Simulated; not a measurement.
# C₂H₄ClNO: a spread of methods and bases

Aim: run C₂H₄ClNO under a spread of inputs, and see what each costs and gives.

The runs use an electronic-structure code, Gaussian basis; the settings change from run to run.

## 1. The relaxed structure

The structure was relaxed beforehand with PBE0-D4 in a triple-zeta def2 set.

SMILES `C/N=C(/O)Cl`, 9 atoms, charge 0, spin multiplicity 1.

Atoms are counted from 1 here; the program's logs count them from 0.

Bond lengths: C1–N2 1.434 Å, C1–H6 1.093 Å, C1–H7 1.093 Å, C1–H8 1.094 Å, N2–C3 1.244 Å, C3–O4 1.335 Å, C3–Cl5 1.742 Å, O4–H9 0.968 Å. Angles: N2–C1–H6 109.2°, N2–C1–H7 109.1°, N2–C1–H8 113.5°, H6–C1–H7 107.1°, H6–C1–H8 108.8°, H7–C1–H8 108.9°, C1–N2–C3 123.7°, N2–C3–O4 123.6°, N2–C3–Cl5 127.1°, O4–C3–Cl5 109.2°, C3–O4–H9 105.7°.

Coordinates:

```mol
C2H4ClNO
  3D, bonds by distance, orders not assigned

  9  8  0  0  0  0  0  0  0  0999 V2000
    0.9755    0.4683    0.8075 C   0  0
    0.3058   -0.4862   -0.0268 N   0  0
   -0.7740   -0.2621   -0.6030 C   0  0
   -1.3959   -1.1521   -1.3799 O   0  0
   -1.7114    1.2056   -0.5468 Cl  0  0
    1.9711    0.6636    0.4014 H   0  0
    1.1130    0.0398    1.8033 H   0  0
    0.4395    1.4178    0.9015 H   0  0
   -0.8351   -1.9409   -1.3744 H   0  0
  1  2  8  0
  2  3  8  0
  3  4  8  0
  3  5  8  0
  1  6  8  0
  1  7  8  0
  1  8  8  0
  4  9  8  0
M  END
```

## 2. B3LYP5/def2-TZVP

Options: high accuracy.

File in.yaml:

```yaml
crystal:
  periodic: [false, false, false]
  atoms:
    - {symbol: C, position_ang: [0.975474, 0.468281, 0.807486]}
    - {symbol: N, position_ang: [0.305845, -0.486233, -0.026752]}
    - {symbol: C, position_ang: [-0.774009, -0.262136, -0.602975]}
    - {symbol: O, position_ang: [-1.395914, -1.152126, -1.379899]}
    - {symbol: Cl, position_ang: [-1.711399, 1.205589, -0.546797]}
    - {symbol: H, position_ang: [1.971134, 0.663563, 0.401387]}
    - {symbol: H, position_ang: [1.112986, 0.039822, 1.803315]}
    - {symbol: H, position_ang: [0.439503, 1.417822, 0.901528]}
    - {symbol: H, position_ang: [-0.835119, -1.940882, -1.374394]}
basis:
  gaussian: {orbitals: def2-TZVP}
hamiltonian: {xc: {name: B3LYP5}}
accuracy: high
```

Run with:

```
> dft run in.yaml --threads 2 --pin off --events-out ev --progress --plain --max-ram 4352MiB
```

Standard output:

```text
Functional definition: B3LYP5
  name "B3LYP5"
  cite "Stephens, Devlin, Chabalowski & Frisch, J. Phys. Chem. 98, 11623 (1994) doi:10.1021/j100096a001"
  cite "Becke, Phys. Rev. A 38, 3098 (1988) doi:10.1103/PhysRevA.38.3098"
  cite "Lee, Yang & Parr, Phys. Rev. B 37, 785 (1988) doi:10.1103/PhysRevB.37.785"
  cite "Vosko, Wilk & Nusair, Can. J. Phys. 58, 1200 (1980) doi:10.1139/p80-159"
  parameter a0 = 0.2
  parameter ax = 0.72
  parameter ac = 0.81
  exchange = (1 - a0 - ax)*slater_x + ax*b88_x + a0*exact_x
  correlation = (1 - ac)*vwn5_c + ac*lyp_c
3331 factors; integrals over basis functions are off by at most 1.5e-8 eV
mean field evaluation 1: about -18186.6688 eV, gradient 7.1e1 eV
mean field evaluation 2: about -18163.5811 eV, gradient 1.2e2 eV
mean field evaluation 4: about -18196.4227 eV, gradient 1.1e1 eV
mean field evaluation 8: about -18196.8046 eV, gradient 1.2e0 eV
mean field evaluation 16: about -18196.8077 eV, gradient 9.9e-5 eV
mean field -18196.80770559 eV, -668.7203489411 hartree, gradient 9.0e-8 eV, S^2 0.000000; 0 other end points of the search recorded, 0 dependent functions left out
reference -18196.80774499 eV, -668.7203503891 hartree; 24, 24 occupied and 161, 161 virtual orbitals, 3331 factors
Total energy: -18196.80774499 eV, -668.7203503891 hartree
```

It took 15 s on 2 threads of Arm Neoverse V2, shared host; peak memory 0.94 GiB.

## 3. PBE/def2-SVPD

Options: atoms shaken by 0.03 Å.

File in.yaml:

```yaml
crystal:
  periodic: [false, false, false]
  atoms:
    - {symbol: C, position_ang: [0.960188, 0.489184, 0.789372]}
    - {symbol: N, position_ang: [0.329165, -0.444190, -0.023906]}
    - {symbol: C, position_ang: [-0.829853, -0.271371, -0.584270]}
    - {symbol: O, position_ang: [-1.415441, -1.192421, -1.371315]}
    - {symbol: Cl, position_ang: [-1.654869, 1.219599, -0.539869]}
    - {symbol: H, position_ang: [1.940677, 0.646134, 0.413463]}
    - {symbol: H, position_ang: [1.102197, 0.007610, 1.749936]}
    - {symbol: H, position_ang: [0.402211, 1.358366, 0.846304]}
    - {symbol: H, position_ang: [-0.851965, -1.921110, -1.425774]}
basis:
  gaussian: {orbitals: def2-SVPD}
hamiltonian: {xc: {name: PBE}}
output: {forces: true}
```

Launched as before.

Standard output (excerpt; [...] marks lines left out):

```text
Functional definition: PBE
  name "PBE"
  cite "Perdew, Burke & Ernzerhof, Phys. Rev. Lett. 77, 3865 (1996) doi:10.1103/PhysRevLett.77.3865"
  parent pbe
[...]
1230 factors; their error is unknown
[...]
mean field -18179.07139501 eV, -668.0685515494 hartree, gradient 2.0e-5 eV, S^2 0.000000; 0 other end points of the search recorded, 0 dependent functions left out
[...]
reference -18179.07144121 eV, -668.0685532473 hartree; 24, 24 occupied and 118, 118 virtual orbitals, 1230 factors
Total energy: -18179.07144121 eV, -668.0685532473 hartree
Atom 0 at     0.960188     0.489184     0.789372 Å, force     0.544576    -1.671953     0.413926 eV/Å
Atom 1 at     0.329165    -0.444190    -0.023906 Å, force    -2.885080    -1.857415    -2.197272 eV/Å
Atom 2 at    -0.829853    -0.271371    -0.584270 Å, force     3.237206    -0.871846     0.746580 eV/Å
Atom 3 at    -1.415441    -1.192421    -1.371315 Å, force    -2.190710     2.653199     0.205901 eV/Å
Atom 4 at    -1.654869     1.219599    -0.539869 Å, force    -1.194688     0.971705    -0.106615 eV/Å
Atom 5 at     1.940677     0.646134     0.413463 Å, force     1.565188     0.572795    -0.572906 eV/Å
Atom 6 at     1.102197     0.007610     1.749936 Å, force     0.084813    -0.013194     1.025683 eV/Å
Atom 7 at     0.402211     1.358366     0.846304 Å, force    -1.155492     2.695247     0.546673 eV/Å
Atom 8 at    -0.851965    -1.921110    -1.425774 Å, force     1.994187    -2.478536    -0.061970 eV/Å
Dipole moment:     0.179617    -0.072773     0.063982 e Å
```

Run time: 2.6 s. Hardware: 2 threads of Arm Neoverse V2, shared host.

Largest force 4.075 eV/Å, dipole 0.98 D.

## 4. RPBE/def2-TZVP

This run has coordinates scaled by 1.25, the search for lower states set to full.

File in.yaml:

```yaml
crystal:
  periodic: [false, false, false]
  atoms:
    - {symbol: C, position_ang: [1.219342, 0.585351, 1.009357]}
    - {symbol: N, position_ang: [0.382307, -0.607791, -0.033440]}
    - {symbol: C, position_ang: [-0.967511, -0.327670, -0.753718]}
    - {symbol: O, position_ang: [-1.744892, -1.440158, -1.724873]}
    - {symbol: Cl, position_ang: [-2.139248, 1.506987, -0.683497]}
    - {symbol: H, position_ang: [2.463917, 0.829453, 0.501733]}
    - {symbol: H, position_ang: [1.391233, 0.049777, 2.254144]}
    - {symbol: H, position_ang: [0.549379, 1.772278, 1.126911]}
    - {symbol: H, position_ang: [-1.043899, -2.426102, -1.717993]}
basis:
  gaussian: {orbitals: def2-TZVP}
hamiltonian: {xc: {name: RPBE}}
scf: {lower_state_search: full}
output: {forces: true}
```

Launched as before.

Standard output (excerpt; [...] marks lines left out):

```text
Functional definition: RPBE
  name "RPBE"
  cite "Hammer, Hansen & Nørskov, Phys. Rev. B 59, 7413 (1999) doi:10.1103/PhysRevB.59.7413"
  cite "Perdew, Burke & Ernzerhof, Phys. Rev. Lett. 77, 3865 (1996) doi:10.1103/PhysRevLett.77.3865"
[...]
1098 factors; their error is unknown
[...]
mean field -18192.33820937 eV, -668.5560979846 hartree, gradient 1.2e-5 eV, S^2 0.000000; 1 other end points of the search recorded, 0 dependent functions left out
[...]
reference -18192.33825205 eV, -668.5560995530 hartree; 24, 24 occupied and 161, 161 virtual orbitals, 1098 factors
Total energy: -18192.33825205 eV, -668.5560995530 hartree
Atom 0 at     1.219342     0.585351     1.009357 Å, force     0.258761     1.184034     0.670426 eV/Å
Atom 1 at     0.382307    -0.607791    -0.033440 Å, force    -4.885150     2.680885    -1.879227 eV/Å
Atom 2 at    -0.967511    -0.327670    -0.753718 Å, force     3.650092    -1.783084     1.500409 eV/Å
Atom 3 at    -1.744892    -1.440158    -1.724873 Å, force     4.772382    -0.438039     2.787579 eV/Å
Atom 4 at    -2.139248     1.506987    -0.683497 Å, force     1.506287    -2.639921    -0.213139 eV/Å
Atom 5 at     2.463917     0.829453     0.501733 Å, force    -3.990096    -0.951638     1.311039 eV/Å
Atom 6 at     1.391233     0.049777     2.254144 Å, force    -0.741581     1.409117    -4.003054 eV/Å
Atom 7 at     0.549379     1.772278     1.126911 Å, force     1.969562    -3.784881    -0.476948 eV/Å
Atom 8 at    -1.043899    -2.426102    -1.717993 Å, force    -2.540258     4.323528     0.302916 eV/Å
Dipole moment:     0.465478    -0.220043     0.194172 e Å
```

Run time: 3.7 s. Hardware: 2 threads of Arm Neoverse V2, shared host.

Largest force 5.881 eV/Å, dipole 2.64 D.

## 5. RPBE/6-31G*

This run has charge -1, multiplicity 2, a grid of angular degree 23, a point charge of 0.50 e beside it.

File in.yaml:

```yaml
crystal:
  periodic: [false, false, false]
  atoms:
    - {symbol: C, position_ang: [0.975474, 0.468281, 0.807486]}
    - {symbol: N, position_ang: [0.305845, -0.486233, -0.026752]}
    - {symbol: C, position_ang: [-0.774009, -0.262136, -0.602975]}
    - {symbol: O, position_ang: [-1.395914, -1.152126, -1.379899]}
    - {symbol: Cl, position_ang: [-1.711399, 1.205589, -0.546797]}
    - {symbol: H, position_ang: [1.971134, 0.663563, 0.401387]}
    - {symbol: H, position_ang: [1.112986, 0.039822, 1.803315]}
    - {symbol: H, position_ang: [0.439503, 1.417822, 0.901528]}
    - {symbol: H, position_ang: [-0.835119, -1.940882, -1.374394]}
basis:
  gaussian: {orbitals: "6-31G*", final_grid: {core_spheres: 8, valence_spheres: 7, degree: 23}, point_charges: [{charge: 0.50, position_ang: [4.997, -0.752, 0.332]}]}
total_charge: -1
magnetization: {spin_polarized: true, initial_magnetization: 1}
hamiltonian: {xc: {name: RPBE}}
```

The command is unchanged.

Standard output (excerpt; [...] marks lines left out):

```text
Functional definition: RPBE
  name "RPBE"
  cite "Hammer, Hansen & Nørskov, Phys. Rev. B 59, 7413 (1999) doi:10.1103/PhysRevB.59.7413"
  cite "Perdew, Burke & Ernzerhof, Phys. Rev. Lett. 77, 3865 (1996) doi:10.1103/PhysRevLett.77.3865"
[...]
1048 factors; their error is unknown
[...]
mean field -18195.00047949 eV, -668.6539346069 hartree, gradient 1.0e-5 eV, S^2 0.752080; 7 other end points of the search recorded, 0 dependent functions left out
reference -18195.00050862 eV, -668.6539356776 hartree; 25, 24 occupied and 62, 63 virtual orbitals, 1048 factors
Total energy: -18195.00050862 eV, -668.6539356776 hartree
```

Run time: 6 s. Hardware: 2 threads of Arm Neoverse V2, shared host.

⟨S²⟩ 0.752.

## 6. BHLYP/aug-cc-pVDZ

Options: coordinates scaled by 0.92.

File in.yaml:

```yaml
crystal:
  periodic: [false, false, false]
  atoms:
    - {symbol: C, position_ang: [0.897436, 0.430818, 0.742887]}
    - {symbol: N, position_ang: [0.281378, -0.447334, -0.024612]}
    - {symbol: C, position_ang: [-0.712088, -0.241165, -0.554737]}
    - {symbol: O, position_ang: [-1.284241, -1.059956, -1.269507]}
    - {symbol: Cl, position_ang: [-1.574487, 1.109142, -0.503054]}
    - {symbol: H, position_ang: [1.813443, 0.610478, 0.369276]}
    - {symbol: H, position_ang: [1.023947, 0.036636, 1.659050]}
    - {symbol: H, position_ang: [0.404343, 1.304396, 0.829406]}
    - {symbol: H, position_ang: [-0.768310, -1.785611, -1.264443]}
basis:
  gaussian: {orbitals: aug-cc-pVDZ}
hamiltonian: {xc: {name: BHLYP}}
output: {forces: true}
```

Launched as before.

Standard output (excerpt; [...] marks lines left out):

```text
Functional definition: BHLYP
  name "BHLYP"
  cite "Becke, J. Chem. Phys. 98, 1372 (1993) doi:10.1063/1.464304"
  cite "Becke, Phys. Rev. A 38, 3098 (1988) doi:10.1103/PhysRevA.38.3098"
  cite "Lee, Yang & Parr, Phys. Rev. B 37, 785 (1988) doi:10.1103/PhysRevB.37.785"
[...]
1527 factors; integrals over basis functions are off by at most 5.5e-4 eV
[...]
mean field -18193.88740475 eV, -668.6130298647 hartree, gradient 2.4e-5 eV, S^2 0.000000; 0 other end points of the search recorded, 0 dependent functions left out
[...]
reference -18193.88760638 eV, -668.6130372747 hartree; 24, 24 occupied and 131, 131 virtual orbitals, 1527 factors
Total energy: -18193.88760638 eV, -668.6130372747 hartree
Atom 0 at     0.897436     0.430818     0.742887 Å, force     1.062834     0.783955     1.010462 eV/Å
Atom 1 at     0.281378    -0.447334    -0.024612 Å, force     7.273771    -5.189609     2.273963 eV/Å
Atom 2 at    -0.712088    -0.241165    -0.554737 Å, force    -4.256452     2.245980    -1.673371 eV/Å
Atom 3 at    -1.284241    -1.059956    -1.269507 Å, force    -5.904571    -1.997193    -4.558724 eV/Å
Atom 4 at    -1.574487     1.109142    -0.503054 Å, force    -3.240244     5.272954     0.280259 eV/Å
Atom 5 at     1.813443     0.610478     0.369276 Å, force     3.703540     0.891825    -1.226701 eV/Å
Atom 6 at     1.023947     0.036636     1.659050 Å, force     0.675916    -1.307613     3.723840 eV/Å
Atom 7 at     0.404343     1.304396     0.829406 Å, force    -1.684659     3.435639     0.497772 eV/Å
Atom 8 at    -0.768310    -1.785611    -1.264443 Å, force     2.369866    -4.135937    -0.327500 eV/Å
Dipole moment:     0.158604    -0.073266     0.066613 e Å
```

Run time: 6 s. Hardware: 2 threads of Arm Neoverse V2, shared host.

Largest force 9.220 eV/Å, dipole 0.90 D.

[end of part 1 of 2]
